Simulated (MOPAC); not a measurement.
**C4H5N (cyclopropanecarbonitrile) at PM6-DH2**

Aim: a structure relaxation of C4H5N (cyclopropanecarbonitrile). 

The results are computed with MOPAC 23.2.5.

**Experimental background.**

From CRC Handbook of Chemistry and Physics, for the gas at 298.15 K: heat of formation 43.7 kcal/mol.

How close the calculation comes is told below.

## Step 1: Starting point

C4H5N: 10 atoms, total charge 0, spin state singlet. SMILES: `N#CC1CC1`. All atoms were displaced at random from a relaxed shape. The run starts from this shape.

Bond lengths: N1–C2 1.154 Å, C2–C3 1.402 Å, C3–C4 1.509 Å, C3–C5 1.525 Å, C4–C5 1.488 Å, C3–H6 1.092 Å, C4–H7 1.083 Å, C4–H8 1.088 Å, C5–H9 1.065 Å, C5–H10 1.063 Å. Some angles: N1–C2–C3 178.1°, C2–C3–C4 120.0°, C2–C3–C5 118.6°, C4–C3–C5 58.8°, C3–C4–C5 61.1°, C3–C5–C4 60.1°, C2–C3–H6 113.9°, C4–C3–H6 117.9°, C5–C3–H6 116.9°, C3–C4–H7 116.7°.

## Step 2: A geometry optimisation at PM6-DH2

The input, job.mop:

```
PM6-DH2 GRADIENTS PRECISE GNORM=0.01 CYCLES=300 EF DISP THREADS=1 AUX(PRECISION=6)
C4H5N optimise

N     -0.818803    -1.593548     2.132703
C     -0.215673    -1.020995     1.333018
C      0.480863    -0.327091     0.333113
C     -0.148040    -0.123354    -1.023149
C     -0.035553     1.039914    -0.101382
H      1.564082    -0.454823     0.379158
H      0.514030    -0.172337    -1.879247
H     -1.135165    -0.551714    -1.182099
H     -0.921339     1.418281     0.353994
H      0.683453     1.792985    -0.316264
```

The run is started by

```sh
$ mopac job.mop
```

job.out:

```text
MOPAC v23.2.5
PM6-DH2 CALCULATION RESULTS

 *  PM6-DH2    - CORRECT DISPERSION AND HYDROGEN BOND TERMS USING PM6-DH2
 *  PRECISE    - TIGHTER CRITERIA TO BE USED
 *  EF         - USE EF ROUTINE FOR MINIMUM SEARCH
 *  THREADS=1  - MULTI-THREADING NOT USED
 *  CYCLES=    - DO A MAXIMUM OF 300 STEPS
 *  GNORM      - EXIT WHEN GRADIENT NORM DROPS BELOW 0.010
 *  AUX        - OUTPUT AUXILIARY INFORMATION
 *  GRADIENTS  - ALL GRADIENTS TO BE PRINTED
 *  DISP       - PRINT DISPERSION AND HYDROGEN BOND ENERGIES
PM6-DH2 GRADIENTS PRECISE GNORM=0.01 CYCLES=300 EF DISP THREADS=1 AUX(PRECISION=6)
 C4H5N optimise

   ATOM   CHEMICAL          X               Y               Z
  NUMBER   SYMBOL      (ANGSTROMS)     (ANGSTROMS)     (ANGSTROMS)

     1       N         -0.81880300  *  -1.59354800  *   2.13270300  *
     2       C         -0.21567300  *  -1.02099500  *   1.33301800  *
     3       C          0.48086300  *  -0.32709100  *   0.33311300  *
     4       C         -0.14804000  *  -0.12335400  *  -1.02314900  *
     5       C         -0.03555300  *   1.03991400  *  -0.10138200  *
     6       H          1.56408200  *  -0.45482300  *   0.37915800  *
     7       H          0.51403000  *  -0.17233700  *  -1.87924700  *
     8       H         -1.13516500  *  -0.55171400  *  -1.18209900  *
     9       H         -0.92133900  *   1.41828100  *   0.35399400  *
    10       H          0.68345300  *   1.79298500  *  -0.31626400  *

          CARTESIAN COORDINATES

    NO.       ATOM           X           Y           Z

     1         N         -0.8188     -1.5935      2.1327
     2         C         -0.2157     -1.0210      1.3330
     3         C          0.4809     -0.3271      0.3331
     4         C         -0.1480     -0.1234     -1.0231
     5         C         -0.0356      1.0399     -0.1014
     6         H          1.5641     -0.4548      0.3792
     7         H          0.5140     -0.1723     -1.8792
     8         H         -1.1352     -0.5517     -1.1821
     9         H         -0.9213      1.4183      0.3540
    10         H          0.6835      1.7930     -0.3163

           Empirical Formula: C4 H5 N  =    10 atoms

      MOLECULAR POINT GROUP   :   Cs

      RHF CALCULATION, NO. OF DOUBLY OCCUPIED LEVELS = 13

          Geometry optimization using EF

          DIAGONAL MATRIX USED AS START HESSIAN

 CYCLE:     1 TIME:   0.008 TIME LEFT:  2.00D  GRAD.:    58.710 HEAT:  45.05925
 CYCLE:     2 TIME:   0.008 TIME LEFT:  2.00D  GRAD.:    75.862 HEAT:  44.10458
 CYCLE:     3 TIME:   0.008 TIME LEFT:  2.00D  GRAD.:    86.850 HEAT:  43.96845
 CYCLE:     4 TIME:   0.008 TIME LEFT:  2.00D  GRAD.:    29.545 HEAT:  43.14678
 CYCLE:     5 TIME:   0.008 TIME LEFT:  2.00D  GRAD.:    19.458 HEAT:  42.93739
 CYCLE:     6 TIME:   0.008 TIME LEFT:  2.00D  GRAD.:    18.715 HEAT:  42.89609
 CYCLE:     7 TIME:   0.000 TIME LEFT:  2.00D  GRAD.:    17.263 HEAT:  42.77651
 CYCLE:     8 TIME:   0.008 TIME LEFT:  2.00D  GRAD.:     7.646 HEAT:  42.73419
 CYCLE:     9 TIME:   0.000 TIME LEFT:  2.00D  GRAD.:    11.965 HEAT:  42.72292
 CYCLE:    10 TIME:   0.008 TIME LEFT:  2.00D  GRAD.:     1.669 HEAT:  42.70149
 CYCLE:    11 TIME:   0.008 TIME LEFT:  2.00D  GRAD.:     1.704 HEAT:  42.69825
 CYCLE:    12 TIME:   0.000 TIME LEFT:  2.00D  GRAD.:     1.595 HEAT:  42.69520
 CYCLE:    13 TIME:   0.008 TIME LEFT:  2.00D  GRAD.:     1.369 HEAT:  42.69344
 CYCLE:    14 TIME:   0.008 TIME LEFT:  2.00D  GRAD.:     1.199 HEAT:  42.69138
 CYCLE:    15 TIME:   0.000 TIME LEFT:  2.00D  GRAD.:     1.035 HEAT:  42.68979
 CYCLE:    16 TIME:   0.008 TIME LEFT:  2.00D  GRAD.:     0.823 HEAT:  42.68818
 CYCLE:    17 TIME:   0.008 TIME LEFT:  2.00D  GRAD.:     0.598 HEAT:  42.68729
 CYCLE:    18 TIME:   0.000 TIME LEFT:  2.00D  GRAD.:     0.561 HEAT:  42.68645
 CYCLE:    19 TIME:   0.008 TIME LEFT:  2.00D  GRAD.:     0.279 HEAT:  42.68606
 CYCLE:    20 TIME:   0.000 TIME LEFT:  2.00D  GRAD.:     0.157 HEAT:  42.68599
 CYCLE:    21 TIME:   0.008 TIME LEFT:  2.00D  GRAD.:     0.122 HEAT:  42.68591
 CYCLE:    22 TIME:   0.000 TIME LEFT:  2.00D  GRAD.:     0.088 HEAT:  42.68586
 CYCLE:    23 TIME:   0.008 TIME LEFT:  2.00D  GRAD.:     0.051 HEAT:  42.68585
 CYCLE:    24 TIME:   0.008 TIME LEFT:  2.00D  GRAD.:     0.040 HEAT:  42.68584
 CYCLE:    25 TIME:   0.000 TIME LEFT:  2.00D  GRAD.:     0.026 HEAT:  42.68584
 CYCLE:    26 TIME:   0.008 TIME LEFT:  2.00D  GRAD.:     0.020 HEAT:  42.68584
 CYCLE:    27 TIME:   0.000 TIME LEFT:  2.00D  GRAD.:     0.019 HEAT:  42.68584
 CYCLE:    28 TIME:   0.008 TIME LEFT:  2.00D  GRAD.:     0.018 HEAT:  42.68584
 CYCLE:    29 TIME:   0.000 TIME LEFT:  2.00D  GRAD.:     0.016 HEAT:  42.68583
 CYCLE:    30 TIME:   0.008 TIME LEFT:  2.00D  GRAD.:     0.015 HEAT:  42.68583
 CYCLE:    31 TIME:   0.000 TIME LEFT:  2.00D  GRAD.:     0.012 HEAT:  42.68583
 CYCLE:    32 TIME:   0.008 TIME LEFT:  2.00D  GRAD.:     0.006 HEAT:  42.68583

     GRADIENT =  0.00625 IS LESS THAN CUTOFF =  0.01000

 -------------------------------------------------------------------------------
 PM6-DH2 GRADIENTS PRECISE GNORM=0.01 CYCLES=300 EF DISP THREADS=1 AUX(PRECISION=6)
 C4H5N optimise

     GEOMETRY OPTIMISED USING EIGENVECTOR FOLLOWING (EF).
     SCF FIELD WAS ACHIEVED

                              PM6-DH2 CALCULATION

          FINAL HEAT OF FORMATION =         42.68583 KCAL/MOL =     178.59752 KJ/MOL

          TOTAL ENERGY            =     -16971.65646 KCAL/MOL = ELECTRONIC ENERGY + CORE-CORE REPULSION
          ENERGY OF ATOMS         =      17014.79740 KCAL/MOL
                              SUM =         43.14095 KCAL/MOL
          DISPERSION ENERGY       =         -0.45511 KCAL/MOL
                              SUM =         42.68583 KCAL/MOL = FINAL HEAT OF FORMATION

          TOTAL ENERGY            =       -735.96068 EV
          ELECTRONIC ENERGY       =      -2555.52596 EV
          CORE-CORE REPULSION     =       1819.56528 EV
          COSMO AREA              =        113.39 SQUARE ANGSTROMS
          COSMO VOLUME            =         97.71 CUBIC ANGSTROMS

          GRADIENT NORM           =          0.00625          =       0.00198 PER ATOM
          IONIZATION POTENTIAL    =         11.743821 EV
          HOMO LUMO ENERGIES (EV) =        -11.744  0.876
          NO. OF FILLED LEVELS    =         13
          MOLECULAR WEIGHT        =         67.0902         POINT GROUP:  Cs

          MOLECULAR DIMENSIONS (Angstroms)

            Atom       Atom       Distance
            H     7    N     1     4.52242
            H     9    H     6     3.16353
            H     8    H    10     3.12229

          SCF CALCULATIONS        =         37

          WALL-CLOCK TIME         =      0.180 SECONDS
          COMPUTATION TIME        =      0.150 SECONDS

       FINAL  POINT  AND  DERIVATIVES

   PARAMETER     ATOM    TYPE            VALUE        GRADIENT
      1          1  N    CARTESIAN X    -0.810196      0.000702  KCAL/ANGSTROM
      2          1  N    CARTESIAN Y    -1.622795      0.001124  KCAL/ANGSTROM
      3          1  N    CARTESIAN Z     2.165271      0.001148  KCAL/ANGSTROM
      4          2  C    CARTESIAN X    -0.239488      0.000749  KCAL/ANGSTROM
      5          2  C    CARTESIAN Y    -1.036829     -0.000266  KCAL/ANGSTROM
      6          2  C    CARTESIAN Z     1.348646     -0.000757  KCAL/ANGSTROM
      7          3  C    CARTESIAN X     0.483423     -0.000979  KCAL/ANGSTROM
      8          3  C    CARTESIAN Y    -0.312135     -0.000657  KCAL/ANGSTROM
      9          3  C    CARTESIAN Z     0.336615     -0.000820  KCAL/ANGSTROM
     10          4  C    CARTESIAN X    -0.146281     -0.000410  KCAL/ANGSTROM
     11          4  C    CARTESIAN Y    -0.125343     -0.000567  KCAL/ANGSTROM
     12          4  C    CARTESIAN Z    -1.042255     -0.000962  KCAL/ANGSTROM
     13          5  C    CARTESIAN X    -0.026714      0.000565  KCAL/ANGSTROM
     14          5  C    CARTESIAN Y     1.056245      0.000177  KCAL/ANGSTROM
     15          5  C    CARTESIAN Z    -0.110604     -0.000109  KCAL/ANGSTROM
     16          6  H    CARTESIAN X     1.573943     -0.001492  KCAL/ANGSTROM
     17          6  H    CARTESIAN Y    -0.472217     -0.000469  KCAL/ANGSTROM
     18          6  H    CARTESIAN Z     0.399641     -0.000038  KCAL/ANGSTROM
     19          7  H    CARTESIAN X     0.489892      0.002861  KCAL/ANGSTROM
     20          7  H    CARTESIAN Y    -0.193563     -0.001416  KCAL/ANGSTROM
     21          7  H    CARTESIAN Z    -1.923661     -0.000021  KCAL/ANGSTROM
     22          8  H    CARTESIAN X    -1.127588     -0.001354  KCAL/ANGSTROM
     23          8  H    CARTESIAN Y    -0.554970      0.001296  KCAL/ANGSTROM
     24          8  H    CARTESIAN Z    -1.245498     -0.000403  KCAL/ANGSTROM
     25          9  H    CARTESIAN X    -0.922546      0.001523  KCAL/ANGSTROM
     26          9  H    CARTESIAN Y     1.471199     -0.001232  KCAL/ANGSTROM
     27          9  H    CARTESIAN Z     0.352159      0.000677  KCAL/ANGSTROM
     28         10  H    CARTESIAN X     0.696060     -0.002163  KCAL/ANGSTROM
     29         10  H    CARTESIAN Y     1.844491      0.002012  KCAL/ANGSTROM
     30         10  H    CARTESIAN Z    -0.316754      0.001292  KCAL/ANGSTROM

   ATOM   CHEMICAL          X               Y               Z
  NUMBER   SYMBOL      (ANGSTROMS)     (ANGSTROMS)     (ANGSTROMS)

     1       N         -0.81019570  *  -1.62279465  *   2.16527120  *
     2       C         -0.23948791  *  -1.03682879  *   1.34864606  *
     3       C          0.48342296  *  -0.31213513  *   0.33661505  *
     4       C         -0.14628072  *  -0.12534303  *  -1.04225540  *
     5       C         -0.02671374  *   1.05624496  *  -0.11060434  *
     6       H          1.57394286  *  -0.47221750  *   0.39964074  *
     7       H          0.48989229  *  -0.19356275  *  -1.92366105  *
     8       H         -1.12758828  *  -0.55497013  *  -1.24549828  *
     9       H         -0.92254554  *   1.47119937  *   0.35215935  *
    10       H          0.69605969  *   1.84449149  *  -0.31675393  *

                             CARTESIAN COORDINATES

   1    N       -0.810195697    -1.622794650     2.165271203
   2    C       -0.239487908    -1.036828792     1.348646063
   3    C        0.483422957    -0.312135133     0.336615051
   4    C       -0.146280725    -0.125343033    -1.042255405
   5    C       -0.026713744     1.056244964    -0.110604340
   6    H        1.573942860    -0.472217497     0.399640736
   7    H        0.489892288    -0.193562752    -1.923661052
   8    H       -1.127588275    -0.554970127    -1.245498284
   9    H       -0.922545537     1.471199374     0.352159352
  10    H        0.696059687     1.844491492    -0.316753928

           Empirical Formula: C4 H5 N  =    10 atoms

      MOLECULAR POINT GROUP   :   Cs

                  EIGENVALUES
 -31.65175 -30.70816 -23.30880 -21.89312 -18.60333 -16.89172 -14.79150 -14.41430
 -13.67999 -13.15099 -12.61353 -12.13255 -11.74382   0.87556   1.23464   2.16479
   3.01405   3.40455   3.60593   4.66487   5.16917   5.46518   5.54687   5.63964
   5.77219

              NET ATOMIC CHARGES AND DIPOLE CONTRIBUTIONS

  ATOM NO.   TYPE          CHARGE      No. of ELECS.   s-Pop       p-Pop
    1          N          -0.211936        5.2119     1.81014     3.40179
    2          C           0.081861        3.9181     1.12773     2.79041
    3          C          -0.142005        4.1420     1.05998     3.08202
    4          C          -0.285996        4.2860     1.08562     3.20038
    5          C          -0.286007        4.2860     1.08562     3.20039
    6          H           0.181013        0.8190     0.81899
    7          H           0.163447        0.8366     0.83655
    8          H           0.168088        0.8319     0.83191
    9          H           0.168087        0.8319     0.83191
   10          H           0.163448        0.8366     0.83655
 DIPOLE           X         Y         Z       TOTAL
 POINT-CHG.     1.283     1.804    -2.452     3.304
 HYBRID         0.261     0.209    -0.299     0.448
 SUM            1.543     2.013    -2.751     3.742

          ATOMIC ORBITAL ELECTRON POPULATIONS

     Atom    s        px        py        pz
    1  N   1.81014   1.12009   1.12717   1.15453
    2  C   1.12773   0.92844   0.92853   0.93344
    3  C   1.05998   1.06707   1.03841   0.97655
    4  C   1.08562   1.14461   1.06637   0.98940
    5  C   1.08562   1.15108   0.96769   1.08162
    6  H   0.81899
    7  H   0.83655
    8  H   0.83191
    9  H   0.83191
   10  H   0.83655

 *                    *
 * JOB ENDED NORMALLY *
 *                    *

 TOTAL JOB TIME:             0.19 SECONDS

 == MOPAC DONE ==
```

Run time: 0.22 s. Hardware: 1 thread of AMD EPYC 7R43 (Zen 3), shared host.

The path in brief:

| step | energy from the first frame kept (eV) | largest force (eV/Å) |
| --- | --- | --- |
| 0 | 0.0000 | 1.3767 |
| 2 | -0.0473 | 2.5604 |
| 4 | -0.0920 | 0.5592 |
| 6 | -0.0990 | 0.5146 |
| 8 | -0.1013 | 0.3473 |
| 10 | -0.1024 | 0.0449 |
| 12 | -0.1026 | 0.0264 |
| 14 | -0.1027 | 0.0220 |
| 16 | -0.1029 | 0.0124 |
| 18 | -0.1029 | 0.0069 |
| 20 | -0.1029 | 0.0024 |
| 22 | -0.1029 | 0.0010 |
| 24 | -0.1029 | 0.0006 |
| 26 | -0.1029 | 0.0005 |
| 28 | -0.1029 | 0.0005 |
| 30 | -0.1029 | 0.0003 |
| 31 | -0.1029 | 0.0001 |

After the run. Bond lengths: N1–C2 1.156 Å, C2–C3 1.439 Å, C3–C4 1.527 Å, C3–C5 1.527 Å, C4–C5 1.509 Å, C3–H6 1.104 Å, C4–H7 1.089 Å, C4–H8 1.090 Å, C5–H9 1.090 Å, C5–H10 1.089 Å. Some angles: N1–C2–C3 179.4°, C2–C3–C4 119.3°, C2–C3–C5 119.3°, C4–C3–C5 59.2°, C3–C4–C5 60.4°, C3–C5–C4 60.4°, C2–C3–H6 112.5°, C4–C3–H6 118.5°, C5–C3–H6 118.5°, C3–C4–H7 118.8°.

## Step 3: Results

At PM6-DH2:

```
               quantity          value
total energy at the end   -27.04606 Eh
          dipole moment         3.74 D
            HOMO energy      -11.74 eV
            LUMO energy        0.88 eV
          HOMO–LUMO gap       12.62 eV
      dispersion energy   -1.90 kJ/mol
      heat of formation  42.7 kcal/mol
```

What this shows: At the final geometry: Bond lengths: N1–C2 1.156 Å, C2–C3 1.439 Å, C3–C4 1.527 Å, C3–C5 1.527 Å, C4–C5 1.509 Å, C3–H6 1.104 Å, C4–H7 1.089 Å, C4–H8 1.090 Å, C5–H9 1.090 Å, C5–H10 1.089 Å. Some angles: N1–C2–C3 179.4°, C2–C3–C4 119.3°, C2–C3–C5 119.3°, C4–C3–C5 59.2°, C3–C4–C5 60.4°, C3–C5–C4 60.4°, C2–C3–H6 112.5°, C4–C3–H6 118.5°, C5–C3–H6 118.5°, C3–C4–H7 118.8°. The optimisation took 31 steps and changed the energy by -0.103 eV. The measured heat of formation at 298 K is 43.7 kcal/mol (CRC Handbook of Chemistry and Physics); the method is off by -1.0 kcal/mol.
